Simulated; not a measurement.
Pa, body-centred tetragonal: geometry optimisation

Level of theory: DFT, PBE, plane waves (420 eV) with PAW, scalar-relativistic.

k-point mesh 12×12×11, Fermi-Dirac smearing 0.1 eV, no spin polarisation. The volume is held at 103.0 % of the element's usual volume; shape and atoms relax.

Starting structure:

```cif
data_structure
_symmetry_space_group_name_H-M 'P 1'
_symmetry_Int_Tables_number 1
_cell_length_a 3.2448
_cell_length_b 3.2448
_cell_length_c 3.2448
_cell_angle_alpha 104.708
_cell_angle_beta 104.708
_cell_angle_gamma 119.487
_cell_volume 25.69
loop_
_atom_site_label
_atom_site_type_symbol
_atom_site_fract_x
_atom_site_fract_y
_atom_site_fract_z
_atom_site_occupancy
Pa1 Pa 0.00000 0.00000 0.00000 1
```

Problem. What cell and pressure does it end with?

Solution. C2/m (spin ignored) with a = 3.985 Å, c = 3.235 Å (c/a = 0.812), at -3.2 GPa.

Problem. How much energy does the relaxation gain?

Solution. 2.1 meV per atom.

The k-point mesh keeps fewer symmetry operations than the starting structure has, so the cell can leave it.

Cost: the PBE relaxation behind this took 15 s of wall time on 4 threads (processor not recorded). The program was a development build.
